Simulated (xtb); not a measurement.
# HNO (nitroxyl): GFN2-xTB

What is the energy change on altering one bond length of HNO (nitroxyl) at GFN2-xTB? 

The calculation is run with xtb 6.7.1.

10 further runs of the same task are left out: 10 set aside as unsound or not needed.

**What was measured.**

From NIST CCCBDB, for the gas: dipole moment 1.67 D.

How close the calculation comes is told below.

### 1 Starting point

HNO: 3 atoms, total charge 0, spin state singlet. SMILES: `N=O`. Geometry: relaxed at GFN2-xTB.

Bond lengths: N1–O2 1.201 Å, N1–H3 1.062 Å. Angles: O2–N1–H3 112.4°.

### 2 Energy and forces at GFN2-xTB

Input file mol.xyz:

```xyz
3

N     -0.275940     0.297220    -0.114780
O      0.768580     0.418030     0.466150
H     -0.492640    -0.715240    -0.351380
```

Run with:

```console
$ xtb mol.xyz --gfn 2 --grad > xtb.out
```

What it wrote, cut to the lines that bear on the results:

```text
* xtb version 6.7.1
[...]
          :  # basis functions                   9          :
[...]
          :  # electrons                        12          :
[...]
          :  Hamiltonian                  GFN2-xTB          :
[...]
          :  net charge                          0          :
          :  unpaired electrons                  0          :
[...]
   *** convergence criteria satisfied after 9 iterations ***
[...]
         ::                     SUMMARY                     ::
         :::::::::::::::::::::::::::::::::::::::::::::::::::::
         :: total energy              -7.352959626501 Eh    ::
         :: gradient norm              0.000621772828 Eh/a0 ::
         :: HOMO-LUMO gap              0.779418383884 eV    ::
         ::.................................................::
         :: SCC energy                -7.384407693455 Eh    ::
         :: -> isotropic ES            0.006537467782 Eh    ::
         :: -> anisotropic ES          0.000440674106 Eh    ::
         :: -> anisotropic XC          0.013317108756 Eh    ::
         :: -> dispersion             -0.000398762618 Eh    ::
         :: repulsion energy           0.031448066954 Eh    ::
         :: add. restraining           0.000000000000 Eh    ::
         :: total charge              -0.000000000000 e     ::
         :::::::::::::::::::::::::::::::::::::::::::::::::::::
[...]
         6        2.0000           -0.3961050             -10.7786 (HOMO)
         7        0.0000           -0.3674619              -9.9991 (LUMO)
[...]
     #   Z          covCN         q      C6AA      α(0)
     1   7 N        1.778     0.026    21.455     6.860
     2   8 O        0.923    -0.161    17.419     5.597
     3   1 H        0.855     0.135     1.506     1.922
[...]
     #   Z sym  total        # sym  WBO       # sym  WBO       # sym  WBO
 ---------------------------------------------------------------------------
     1   7 N    2.949 --     2 O    2.013     3 H    0.936
     2   8 O    2.059 --     1 N    2.013
     3   1 H    0.982 --     1 N    0.936
 ---------------------------------------------------------------------------
[...]
molecular dipole:
                 x           y           z       tot (Debye)
 q only:       -0.373      -0.296      -0.237
   full:       -0.283      -0.600      -0.224       1.780
molecular quadrupole (traceless):
[...]
          | TOTAL ENERGY               -7.352959626501 Eh   |
          | GRADIENT NORM               0.000621772828 Eh/α |
          | HOMO-LUMO GAP               0.779418383884 eV   |
           -------------------------------------------------
[...]
```

Standard error:

```text
normal termination of xtb
```

Run time: 0.031 s. Hardware: 1 thread of Intel Xeon Platinum 8375C at 2.90GHz (Ice Lake), shared host.

### 3 The distorted shape

Input file .CHRG:

```
0
```

Input file .UHF:

```
0
```

Input file start.xyz:

```xyz
3

N     -0.21093     0.60095    -0.04380
O      0.83359     0.72176     0.53713
H     -0.49264    -0.71524    -0.35138
```

Run with:

```console
$ xtb start.xyz --gfn 2 --grad > start.out
```

What it wrote, cut to the lines that bear on the results:

```text
* xtb version 6.7.1
[...]
          :  # basis functions                   9          :
[...]
          :  # electrons                        12          :
[...]
          :  Hamiltonian                  GFN2-xTB          :
[...]
          :  net charge                          0          :
          :  unpaired electrons                  0          :
[...]
   *** convergence criteria satisfied after 9 iterations ***
[...]
         ::                     SUMMARY                     ::
         :::::::::::::::::::::::::::::::::::::::::::::::::::::
         :: total energy              -7.330039987233 Eh    ::
         :: gradient norm              0.086480692997 Eh/a0 ::
         :: HOMO-LUMO gap              0.883308230348 eV    ::
         ::.................................................::
         :: SCC energy                -7.350193814857 Eh    ::
         :: -> isotropic ES            0.003972258158 Eh    ::
         :: -> anisotropic ES          0.000726759723 Eh    ::
         :: -> anisotropic XC          0.014285902986 Eh    ::
         :: -> dispersion             -0.000483187442 Eh    ::
         :: repulsion energy           0.020153827624 Eh    ::
         :: add. restraining           0.000000000000 Eh    ::
         :: total charge              -0.000000000000 e     ::
         :::::::::::::::::::::::::::::::::::::::::::::::::::::
[...]
         6        2.0000           -0.4078318             -11.0977 (HOMO)
         7                         -0.3753708             -10.2144 (LUMO)
[...]
     #   Z          covCN         q      C6AA      α(0)
     1   7 N        1.335     0.093    18.713     6.166
     2   8 O        0.923    -0.132    16.971     5.525
     3   1 H        0.412     0.039     4.782     3.876
[...]
molecular dipole:
                 x           y           z       tot (Debye)
 q only:       -0.281      -0.127      -0.168
   full:       -0.147      -0.354      -0.121       1.021
molecular quadrupole (traceless):
[...]
          | TOTAL ENERGY               -7.330039987233 Eh   |
          | GRADIENT NORM               0.086480692997 Eh/α |
          | HOMO-LUMO GAP               0.883308230348 eV   |
           -------------------------------------------------
[...]
```

Standard error:

```text
normal termination of xtb
```

Wall time 0.03 s (1 thread of Intel Xeon Platinum 8375C at 2.90GHz (Ice Lake), shared host).

### 4 Summary of results

At GFN2-xTB:

| quantity | value |
| --- | --- |
| first shape: total energy | -7.35296 Eh |
| first shape: dipole moment | 1.78 D |
| first shape: HOMO energy | -10.78 eV |
| first shape: LUMO energy | -10.00 eV |
| first shape: HOMO–LUMO gap | 0.78 eV |
| first shape: dispersion energy | -1.05 kJ/mol |
| first shape: largest force on an atom | 0.022 eV/Å |
| first shape: mean polarisability (D4 model) | 14.4 bohr³ |
| distorted shape: total energy | -7.33004 Eh |
| distorted shape: dipole moment | 1.02 D |
| distorted shape: HOMO energy | -11.10 eV |
| distorted shape: LUMO energy | -10.21 eV |
| distorted shape: HOMO–LUMO gap | 0.88 eV |
| distorted shape: dispersion energy | -1.27 kJ/mol |
| distorted shape: largest force on an atom | 2.707 eV/Å |
| distorted shape: mean polarisability (D4 model) | 15.6 bohr³ |
| energy change with the N1–H3 bond stretched from 1.062 to 1.381 Å | 0.624 eV |

In words: With the N1–H3 bond stretched from 1.062 to 1.381 Å the energy rises by 0.62 eV (60.2 kJ/mol). Experiment gives 1.67 D for the dipole moment (NIST CCCBDB), so the computed value is 0.11 D (7 %) too high.
